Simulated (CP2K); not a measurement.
# r2SCAN/aug-cc-pVTZ run of PH3 (phosphine)

What is the energy change on altering one bond length of PH3 (phosphine) at r2SCAN/aug-cc-pVTZ? 

The results are computed with CP2K 2026.2.

1 further run of the same task is left out (it didn't finish).

**The experiment to reproduce.**

NIST CCCBDB quotes, for the gas: dipole moment 0.58 D.

The results are compared with them further down.

## 1. The structure to begin with

The species is PH3 (4 atoms), meant as a singlet with charge 0. As SMILES, `P`. The shape is that of a PBE0-D4/def2-TZVP optimisation.

Bond lengths: P1–H2 1.420 Å, P1–H3 1.420 Å, P1–H4 1.420 Å. Angles: H2–P1–H3 93.1°, H2–P1–H4 93.1°, H3–P1–H4 93.1°.

## 2. A single-point energy at r2SCAN/aug-cc-pVTZ

The input, molecule.xyz:

```xyz
4

P      0.346000    -0.326500    -0.332800
H      0.630900    -0.034000     1.027000
H     -1.005500    -0.663000    -0.057200
H      0.028700     1.023500    -0.636900
```

The input, qs.inp:

```
&GLOBAL
 PROJECT qs
 RUN_TYPE ENERGY
 PRINT_LEVEL MEDIUM
&END GLOBAL

&FORCE_EVAL
 METHOD QS
 &DFT
  BASIS_SET_FILE_NAME ./aug_cc_pvtz.basis
  POTENTIAL_FILE_NAME POTENTIAL
  # Quickstep
  &QS
   METHOD GAPW
   EPS_DEFAULT 1.0E-10
  &END QS
  &MGRID
   CUTOFF 280
   REL_CUTOFF 50
   NGRIDS 4
  &END MGRID
  # isolated system
  &POISSON
   PERIODIC NONE
   POISSON_SOLVER MULTIPOLE
  &END POISSON
  &SCF
   SCF_GUESS ATOMIC
   EPS_SCF 1.0E-07
   MAX_SCF 100
   ADDED_MOS 10
   &DIAGONALIZATION
    ALGORITHM STANDARD
   &END DIAGONALIZATION
   &MIXING
    METHOD DIRECT_P_MIXING
    ALPHA 0.4
   &END MIXING
  &END SCF
  # exchange and correlation
  &XC
   &XC_FUNCTIONAL
    &MGGA_X_R2SCAN
    &END MGGA_X_R2SCAN
    &MGGA_C_R2SCAN
    &END MGGA_C_R2SCAN
   &END XC_FUNCTIONAL
  &END XC
  &PRINT
   &MOMENTS
    PERIODIC F
    REFERENCE COM
    MAX_MOMENT 1
   &END MOMENTS
   &MO ON
    ENERGIES T
    OCCUPATION_NUMBERS T
    NDIGITS 6
    &EACH
     QS_SCF 0
    &END EACH
    ADD_LAST NUMERIC
   &END MO
   &LOWDIN ON
   &END LOWDIN
   &HIRSHFELD OFF
   &END HIRSHFELD
   &MO_MOLDEN ON
    NDIGITS 8
   &END MO_MOLDEN
  &END PRINT
 &END DFT
 # structure
 &SUBSYS
  &CELL
   ABC 10.2 10.3 10.3
   PERIODIC NONE
  &END CELL
  &TOPOLOGY
   COORD_FILE_NAME molecule.xyz
   COORD_FILE_FORMAT XYZ
   &CENTER_COORDINATES
   &END CENTER_COORDINATES
  &END TOPOLOGY
  &KIND P
   BASIS_SET aug-cc-pVTZ
   POTENTIAL ALL
   LEBEDEV_GRID 194
   RADIAL_GRID 100
  &END KIND
  &KIND H
   BASIS_SET aug-cc-pVTZ
   POTENTIAL ALL
   LEBEDEV_GRID 194
   RADIAL_GRID 100
  &END KIND
 &END SUBSYS
&END FORCE_EVAL
```

The run is started by

```
$ OMP_NUM_THREADS=1 cp2k.psmp -i qs.inp > qs.out 2>&1
```

The log of the run:

```text
CP2K| version string:                                       CP2K version 2026.2
[...]
 GLOBAL| Method name                                                        CP2K
[...]
 GLOBAL| Run type                                                         ENERGY
[...]
 DFT| Spin restricted Kohn-Sham (RKS) calculation                            RKS
 DFT| Multiplicity                                                             1
[...]
 DFT| Charge                                                                   0
[...]
 FUNCTIONAL| MGGA_X_R2SCAN:
[...]
 FUNCTIONAL| MGGA_C_R2SCAN:
[...]
 QS| Method:                                                                GAPW
[...]
 QS| Density cutoff [a.u.]:                                                140.0
[...]
 QS| Relative density cutoff [a.u.]:                                        25.0
[...]
                             - Atoms:                                          4
[...]
                             - Spherical basis functions:                    119
[...]
 Number of electrons:                                                         18
[...]
     1 P_Mix/Diag. 0.40E+00    3.2     0.98019649      -343.0957506375 -3.43E+02
[...]
    14 DIIS/Diag.  0.65E-07    3.7     0.00000009      -343.1241360391 -9.09E-13
  *** SCF run converged in    14 steps ***
[...]
  Overlap energy of the core charge distribution:               0.00000025770792
  Self energy of the core charge distribution:               -151.83916175828861
  Core Hamiltonian energy:                                   -192.27693508623770
  Hartree energy:                                              33.03469750710804
  Exchange-correlation energy:                                 -3.71056365891384
[...]
                     Mulliken Population Analysis
 #  Atom  Element  Kind  Atomic population                           Net charge
       1     P        1         15.128908                             -0.128908
       2     H        2          0.957041                              0.042959
       3     H        2          0.956841                              0.043159
       4     H        2          0.957210                              0.042790
 # Total charge                             18.000000                  0.000000
[...]
  Dipole moment [Debye]
    X= -0.4207857E+00 Y=  0.3965235E+00 Z=  0.4041038E+00  Total=      0.7054016
 ENERGY| Total FORCE_EVAL ( QS ) energy [hartree]           -343.124136039061966
[...]
```

Run time: 52 s. Hardware: 1 thread of Intel Xeon Platinum 8259CL at 2.50GHz (Skylake/Cascade Lake), shared host; peak memory 0.73 GiB.

## 3. The distorted shape, same level

The input, job.inp:

```
&GLOBAL
 PROJECT job
 RUN_TYPE ENERGY
 PRINT_LEVEL MEDIUM
&END GLOBAL
&FORCE_EVAL
 METHOD QUICKSTEP
 &DFT
  BASIS_SET_FILE_NAME ./aug_cc_pvtz.basis
  POTENTIAL_FILE_NAME POTENTIAL
  CHARGE 0
  MULTIPLICITY 1
  &QS
   METHOD GAPW
   EPS_DEFAULT 1.0E-10
  &END QS
  &MGRID
   CUTOFF 280
   REL_CUTOFF 50
   NGRIDS 4
  &END MGRID
  &POISSON
   PERIODIC NONE
   POISSON_SOLVER MULTIPOLE
  &END POISSON
  &SCF
   SCF_GUESS ATOMIC
   EPS_SCF 1.0E-07
   MAX_SCF 100
   ADDED_MOS 10
   &DIAGONALIZATION
    ALGORITHM STANDARD
   &END DIAGONALIZATION
   &MIXING
    METHOD PULAY_MIXING
    ALPHA 0.3
    NBUFFER 4
   &END MIXING
  &END SCF
  &XC
   &XC_FUNCTIONAL
    &MGGA_X_R2SCAN
    &END MGGA_X_R2SCAN
    &MGGA_C_R2SCAN
    &END MGGA_C_R2SCAN
   &END XC_FUNCTIONAL
  &END XC
  &PRINT
   &MOMENTS
    PERIODIC F
    REFERENCE COM
    MAX_MOMENT 1
   &END MOMENTS
   &MO ON
    ENERGIES T
    OCCUPATION_NUMBERS T
    NDIGITS 6
    &EACH
     QS_SCF 0
    &END EACH
    ADD_LAST NUMERIC
   &END MO
   &LOWDIN ON
   &END LOWDIN
   &HIRSHFELD OFF
   &END HIRSHFELD
  &END PRINT
 &END DFT
 &SUBSYS
  &CELL
   ABC [angstrom] 10.2 11 10.4
   PERIODIC NONE
  &END CELL
  &COORD
   P      0.504648    -1.001493    -0.180752
   H      0.789548    -0.708993     1.179048
   H     -0.846852    -1.337993     0.094848
   H      0.028700     1.023500    -0.636900
  &END COORD
  &TOPOLOGY
   &CENTER_COORDINATES
   &END CENTER_COORDINATES
  &END TOPOLOGY
  &KIND P
   BASIS_SET aug-cc-pVTZ
   POTENTIAL ALL
   LEBEDEV_GRID 194
   RADIAL_GRID 100
  &END KIND
  &KIND H
   BASIS_SET aug-cc-pVTZ
   POTENTIAL ALL
   LEBEDEV_GRID 194
   RADIAL_GRID 100
  &END KIND
 &END SUBSYS
&END FORCE_EVAL
```

The run is started by

```
$ OMP_NUM_THREADS=1 cp2k.psmp job.inp > job.out
```

The log of the run:

```text
CP2K| version string:                                       CP2K version 2026.2
[...]
 GLOBAL| Method name                                                        CP2K
[...]
 GLOBAL| Run type                                                         ENERGY
[...]
 DFT| Spin restricted Kohn-Sham (RKS) calculation                            RKS
 DFT| Multiplicity                                                             1
[...]
 DFT| Charge                                                                   0
[...]
 FUNCTIONAL| MGGA_X_R2SCAN:
[...]
 FUNCTIONAL| MGGA_C_R2SCAN:
[...]
 QS| Method:                                                                GAPW
[...]
 QS| Density cutoff [a.u.]:                                                140.0
[...]
 QS| Relative density cutoff [a.u.]:                                        25.0
[...]
                             - Atoms:                                          4
[...]
                             - Spherical basis functions:                    119
[...]
 Number of electrons:                                                         18
[...]
     1 NoMix/Diag. 0.30E+00    3.7     0.98347483      -342.9477833541 -3.43E+02
[...]
    31 Pulay/Diag. 0.30E+00    4.0     0.00000008      -343.0513544036 -3.88E-09
  *** SCF run converged in    31 steps ***
[...]
  Overlap energy of the core charge distribution:               0.00000017175512
  Self energy of the core charge distribution:               -151.83916175828861
  Core Hamiltonian energy:                                   -192.50045411360725
  Hartree energy:                                              33.25014815668646
  Exchange-correlation energy:                                 -3.59084862321052
[...]
                     Mulliken Population Analysis
 #  Atom  Element  Kind  Atomic population                           Net charge
       1     P        1         15.059186                             -0.059186
       2     H        2          0.964167                              0.035833
       3     H        2          0.964294                              0.035706
       4     H        2          1.012354                             -0.012354
 # Total charge                             18.000000                 -0.000000
[...]
  Dipole moment [Debye]
    X= -0.2614093E+00 Y= -0.4338930E+00 Z=  0.6452816E+00  Total=      0.8203574
 ENERGY| Total FORCE_EVAL ( QS ) energy [hartree]           -343.051354403589755
[...]
```

Run time: 2 min. Hardware: 1 thread of Intel Xeon Platinum 8259CL at 2.50GHz (Skylake/Cascade Lake), shared host; peak memory 1 GiB.

## 4. Summary of results

At r2SCAN/aug-cc-pVTZ:

```
                                                         quantity          value
                                        first shape: total energy  -343.12414 Eh
                                       first shape: dipole moment         0.71 D
                                         first shape: HOMO energy       -6.94 eV
                                         first shape: LUMO energy        0.14 eV
                                       first shape: HOMO–LUMO gap        7.08 eV
                                    distorted shape: total energy  -343.05135 Eh
                                   distorted shape: dipole moment         0.82 D
                                     distorted shape: HOMO energy       -7.08 eV
                                     distorted shape: LUMO energy       -2.98 eV
                                   distorted shape: HOMO–LUMO gap        4.10 eV
energy change with the P1–H4 bond stretched from 1.420 to 2.130 Å       1.980 eV
```

With the P1–H4 bond stretched from 1.420 to 2.130 Å the energy rises by 1.98 eV (46 kcal/mol). The first shape isn't relaxed at this level, so the change isn't measured from a minimum. Experiment gives 0.58 D for the dipole moment (NIST CCCBDB), so the computed value is 0.13 D (22 %) too high.
